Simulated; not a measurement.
**SiN+ (triplet): correlated methods under varied settings**

What do other methods and options give for SiN+ (triplet) at this geometry, and how long do they take?

Program: an electronic-structure code, Gaussian basis. Level of theory: the settings change from run to run. These are calculated values, not measurements.

10 further runs of the same task are left out: 4 for a known fault of the program, 2 that didn't finish, 4 set aside as unsound or not needed.

### 1 The system

The geometry is a PBE0/def2-TZVP stationary point (not a proven minimum) of the parent state, kept for this charge and spin.

2 atoms, charge 1, spin multiplicity 3.

Atoms are counted from 1 here; the program's logs count them from 0.

Bond lengths: Si1–N2 1.558 Å.

### 2 MP2 on UHF/6-31G

in.yaml

```yaml
crystal:
  periodic: [false, false, false]
  atoms:
    - {symbol: Si, position_ang: [0.000000, 0.000000, 0.000000]}
    - {symbol: N, position_ang: [0.000000, 0.000000, 1.557600]}
basis:
  gaussian: {orbitals: 6-31G}
total_charge: 1
magnetization: {spin_polarized: true, initial_magnetization: 2}
correlation: {method: mp2, electrons: outside_noble_gas}
```

On the command line:

```
$ dft run in.yaml --threads 1 --pin off --events-out ev --progress --plain --max-ram 2393MiB
```

The program printed:

```text
Functional definition: HF
  name "HF"
  cite "Fock, Z. Phys. 61, 126 (1930) doi:10.1007/BF01340294"
  parent pbe
  exchange = exact_x
  correlation = 0
272 factors; integrals over basis functions are off by at most 1.0e-4 eV
mean field evaluation 1: about -9320.8811 eV, gradient 3.6e1 eV
mean field evaluation 2: about -9320.9761 eV, gradient 3.6e1 eV
mean field evaluation 4: about -9328.9746 eV, gradient 3.5e0 eV
mean field evaluation 8: about -9329.8530 eV, gradient 4.3e-1 eV
mean field evaluation 16: about -9329.8732 eV, gradient 3.9e-3 eV
mean field evaluation 32: about -9329.8732 eV, gradient 7.1e-6 eV
mean field evaluation 64: about -9329.8694 eV, gradient 2.4e-1 eV
mean field evaluation 96: about -9329.4647 eV, gradient 1.5e-2 eV
mean field evaluation 128: about -9325.3606 eV, gradient 1.6e0 eV
mean field evaluation 160: about -9329.8564 eV, gradient 2.5e-1 eV
mean field evaluation 192: about -9329.8732 eV, gradient 3.8e-5 eV
mean field -9329.87321969 eV, -342.8665168082 hartree, gradient 9.8e-6 eV, S^2 2.113763; 12 other end points of the search recorded, 0 dependent functions left out
6 core orbitals not correlated: weight in the atoms' cores, before any rotation towards them, 1.000 or more for the frozen orbitals, at most 0.000 for the correlated occupied ones
reference -9329.87321969 eV, -342.8665168082 hartree; 5, 3 occupied and 11, 13 virtual orbitals, 272 factors
second order -2.56716382 eV of doubles, -0.00000000 eV of singles
Total energy: -9332.44038350 eV, -342.9608583385 hartree
```

Wall time 0.42 s (1 thread of Arm Neoverse V1, shared host).

From the report: ⟨S²⟩ of the determinant 2.114 (pure triplet: 2.00).

### 3 BCCD(T) on ROHF/6-31G

in.yaml: that of step 2 with these lines changed.

```diff
@@ -8,3 +8,4 @@
 total_charge: 1
-magnetization: {spin_polarized: true, initial_magnetization: 2}
-correlation: {method: mp2, electrons: outside_noble_gas}
+magnetization: {spin_polarized: false, initial_magnetization: 2}
+correlation: {method: bccd_t, electrons: all}
+output: {forces: true}
```

Same command.

The program printed, shortened:

```text
Functional definition: HF
  name "HF"
  cite "Fock, Z. Phys. 61, 126 (1930) doi:10.1007/BF01340294"
  parent pbe
[...]
272 factors; integrals over basis functions are off by at most 1.0e-4 eV
[...]
mean field -9329.65637367 eV, -342.8585478642 hartree, gradient 3.5e-6 eV, S^2 2.000000; 14 other end points of the search recorded, 0 dependent functions left out
[...]
determinant -9329.65637367 eV, -342.8585478642 hartree, with singles and doubles -9333.41206712 eV, -342.9965670528 hartree
determinant -9329.39980253 eV, -342.8491190486 hartree, with singles and doubles -9332.46644482 eV, -342.9618160742 hartree
determinant -9326.45065359 eV, -342.7407398242 hartree, with singles and doubles -9331.33333622 eV, -342.9201751011 hartree
determinant -9323.43588751 eV, -342.6299492140 hartree, with singles and doubles -9327.76645532 eV, -342.7890946458 hartree
reference -9329.65637367 eV, -342.8585478642 hartree; 11, 9 occupied and 11, 13 virtual orbitals, 272 factors
second order -2.82986174 eV of doubles, -0.06339950 eV of singles
cycle   1  -3.71377094 eV  change    4.2e-2 eV  update   4.1e-2
[...]
cycle  19  -3.71366061 eV  change    1.2e-7 eV  update   6.6e-8
perturbative correction -0.17888752 eV, -0.0065739953 hartree
[...]
Total energy: -9333.54892180 eV, -343.0015963696 hartree
Atom 0 at     0.000000     0.000000     0.000000 Å, force     0.000000    -0.000000    -9.099708 eV/Å
Atom 1 at     0.000000     0.000000     1.557600 Å, force    -0.000000    -0.000000     9.099708 eV/Å
Dipole moment:    -0.000000    -0.000000    -0.487963 e Å
```

Run time: 3.3 s. Hardware: 1 thread of Arm Neoverse V1, shared host.

From the report: correlation -3.8925 eV; largest double amplitude 0.10.

### 4 MP2 on ROHF/6-31G

in.yaml: that of step 3 with these lines changed.

```diff
@@ -9,3 +9,3 @@
 magnetization: {spin_polarized: false, initial_magnetization: 2}
-correlation: {method: bccd_t, electrons: all}
-output: {forces: true}
+correlation: {method: mp2, electrons: all}
+accuracy: high
```

The command is unchanged.

The program printed, shortened:

```text
Functional definition: HF
  name "HF"
  cite "Fock, Z. Phys. 61, 126 (1930) doi:10.1007/BF01340294"
  parent pbe
[...]
468 factors; integrals over basis functions are off by at most 3.4e-9 eV
[...]
mean field -9329.65651746 eV, -342.8585531483 hartree, gradient 6.5e-8 eV, S^2 2.000000; 13 other end points of the search recorded, 0 dependent functions left out
[...]
reference -9329.65651746 eV, -342.8585531483 hartree; 11, 9 occupied and 11, 13 virtual orbitals, 468 factors
second order -2.82988012 eV of doubles, -0.06339869 eV of singles
Total energy: -9332.54979627 eV, -342.9648791835 hartree
```

It took 0.84 s on 1 thread of Arm Neoverse V1, shared host.

### 5 CCSD/def2-mTZVP

in.yaml

```yaml
crystal:
  periodic: [false, false, false]
  atoms:
    - {symbol: Si, position_ang: [0.000000, 0.000000, 0.000000]}
    - {symbol: N, position_ang: [0.000000, 0.000000, 1.557600]}
basis:
  gaussian: {orbitals: def2-mTZVP}
total_charge: 1
magnetization: {spin_polarized: true, initial_magnetization: 2}
hamiltonian: {xc: {name: PBE0}}
correlation: {method: ccsd, electrons: valence}
```

The command is unchanged.

The program printed, shortened:

```text
Functional definition: PBE0
  name "PBE0"
  cite "Adamo & Barone, J. Chem. Phys. 110, 6158 (1999) doi:10.1063/1.478522"
  cite "Perdew, Burke & Ernzerhof, Phys. Rev. Lett. 77, 3865 (1996) doi:10.1103/PhysRevLett.77.3865"
  parent pbe
[...]
336 factors; integrals over basis functions are off by at most 1.1e-3 eV
[...]
mean field -9348.89794502 eV, -343.5656625689 hartree, gradient 3.8e-6 eV, S^2 2.017326; 2 other end points of the search recorded, 0 dependent functions left out
6 core orbitals not correlated: weight in the atoms' cores, before any rotation towards them, 1.000 or more for the frozen orbitals, at most 0.000 for the correlated occupied ones
reference -9331.95970013 eV, -342.9431935502 hartree; 5, 3 occupied and 30, 32 virtual orbitals, 336 factors
second order -5.34695939 eV of doubles, -0.22470428 eV of singles
cycle   1  -5.52576815 eV  change    4.9e-2 eV  update   9.2e-2
[...]
cycle  14  -5.86884505 eV  change    2.7e-6 eV  update   2.7e-6
Total energy: -9337.82854518 eV, -343.1588696278 hartree
```

Run time: 1.9 s. Hardware: 1 thread of Arm Neoverse V1, shared host.

From the report: ⟨S²⟩ of the determinant 2.017 (pure triplet: 2.00); correlation -5.8688 eV; T1 0.009; largest double amplitude 0.08. The orbitals are Kohn-Sham ones, so correlation energy and T1 don't compare with those on Hartree-Fock orbitals.

### 6 BCCD(T) on UHF/def2-SVPD

in.yaml

```yaml
crystal:
  periodic: [false, false, false]
  atoms:
    - {symbol: Si, position_ang: [0.000000, 0.000000, 0.000000]}
    - {symbol: N, position_ang: [0.000000, 0.000000, 1.557600]}
basis:
  gaussian: {orbitals: def2-SVPD}
total_charge: 1
magnetization: {spin_polarized: true, initial_magnetization: 2}
correlation: {method: bccd_t, electrons: valence}
scf: {lower_state_search: light}
```

The command is unchanged.

The program printed, shortened:

```text
Functional definition: HF
  name "HF"
  cite "Fock, Z. Phys. 61, 126 (1930) doi:10.1007/BF01340294"
  parent pbe
[...]
424 factors; integrals over basis functions are off by at most 5.1e-4 eV
[...]
mean field -9328.31862198 eV, -342.8093863964 hartree, gradient 2.5e-6 eV, S^2 2.108756; 16 other end points of the search recorded, 0 dependent functions left out
determinant -9328.31862198 eV, -342.8093863964 hartree, with singles and doubles -9333.34946194 eV, -342.9942663547 hartree
determinant -9328.27244438 eV, -342.8076894006 hartree, with singles and doubles -9333.18736260 eV, -342.9883093140 hartree
determinant -9328.22181547 eV, -342.8058288227 hartree, with singles and doubles -9333.58045963 eV, -343.0027553632 hartree
determinant -9325.14576619 eV, -342.6927860967 hartree, with singles and doubles -9331.07124227 eV, -342.9105433261 hartree
[...]
determinant -9328.31862198 eV, -342.8093863964 hartree, with singles and doubles -9333.53604309 eV, -343.0011230856 hartree
determinant -9328.27244438 eV, -342.8076894006 hartree, with singles and doubles -9333.20475444 eV, -342.9889484523 hartree
determinant -9328.22181547 eV, -342.8058288227 hartree, with singles and doubles -9333.59760282 eV, -343.0033853641 hartree
6 core orbitals not correlated: weight in the atoms' cores, before any rotation towards them, 1.000 or more for the frozen orbitals, at most 0.000 for the correlated occupied ones
reference -9328.22181547 eV, -342.8058288227 hartree; 5, 3 occupied and 33, 35 virtual orbitals, 424 factors
second order -4.36186488 eV of doubles, -0.00000000 eV of singles
cycle   1  -5.33829381 eV  change    3.7e-2 eV  update   3.1e-2
[...]
cycle  13  -5.32579234 eV  change    2.1e-6 eV  update   4.1e-6
perturbative correction -0.27724260 eV, -0.0101884775 hartree
Total energy: -9333.82485041 eV, -343.0117365589 hartree
```

It took 8 s on 1 thread of Arm Neoverse V1, shared host.

From the report: ⟨S²⟩ of the determinant 2.074 (pure triplet: 2.00); correlation -5.6030 eV; largest double amplitude 0.08.

### 7 CCSDT(Q) on ROHF/6-31G

in.yaml

```yaml
crystal:
  periodic: [false, false, false]
  atoms:
    - {symbol: Si, position_ang: [0.000000, 0.000000, 0.000000]}
    - {symbol: N, position_ang: [0.000000, 0.000000, 1.557600]}
basis:
  gaussian: {orbitals: 6-31G}
total_charge: 1
magnetization: {spin_polarized: false, initial_magnetization: 2}
correlation: {method: ccsdt_q, electrons: outside_noble_gas}
accuracy: high
output: {forces: true}
```

Same command.

The program printed, shortened:

```text
Functional definition: HF
  name "HF"
  cite "Fock, Z. Phys. 61, 126 (1930) doi:10.1007/BF01340294"
  parent pbe
[...]
468 factors; integrals over basis functions are off by at most 3.4e-9 eV
[...]
mean field -9329.65651746 eV, -342.8585531483 hartree, gradient 6.5e-8 eV, S^2 2.000000; 14 other end points of the search recorded, 0 dependent functions left out
[...]
determinant -9329.65651746 eV, -342.8585531483 hartree, with singles and doubles -9333.28817658 eV, -342.9920141595 hartree
determinant -9329.39994534 eV, -342.8491242968 hartree, with singles and doubles -9332.34294395 eV, -342.9572775007 hartree
determinant -9326.45081429 eV, -342.7407457299 hartree, with singles and doubles -9331.21815092 eV, -342.9159421196 hartree
determinant -9323.43605435 eV, -342.6299553453 hartree, with singles and doubles -9327.64621053 eV, -342.7846757314 hartree
6 core orbitals not correlated: weight in the atoms' cores, before any rotation towards them, 1.000 or more for the frozen orbitals, at most 0.000 for the correlated occupied ones
reference -9329.65651746 eV, -342.8585531483 hartree; 5, 3 occupied and 11, 13 virtual orbitals, 468 factors
second order -2.69427510 eV of doubles, -0.06276210 eV of singles
cycle   1  -3.06904657 eV  change   -3.1e-1 eV  update   1.1e-1
[...]
cycle  35  -3.79901552 eV  change   1.0e-10 eV  update  6.5e-10
perturbative correction -0.02195481 eV, -0.0008068246 hartree
[...]
Total energy: -9333.47748779 eV, -342.9989712182 hartree
Atom 0 at     0.000000     0.000000     0.000000 Å, force     0.000000     0.000000    -9.142134 eV/Å
Atom 1 at     0.000000     0.000000     1.557600 Å, force    -0.000000    -0.000000     9.142134 eV/Å
Dipole moment:     0.000000     0.000000    -0.489658 e Å
```

Run time: 12 s. Hardware: 1 thread of Arm Neoverse V1, shared host.

From the report: correlation -3.8210 eV; T1 0.082; largest double amplitude 0.12.

(Part 1 of 2 ends here.)
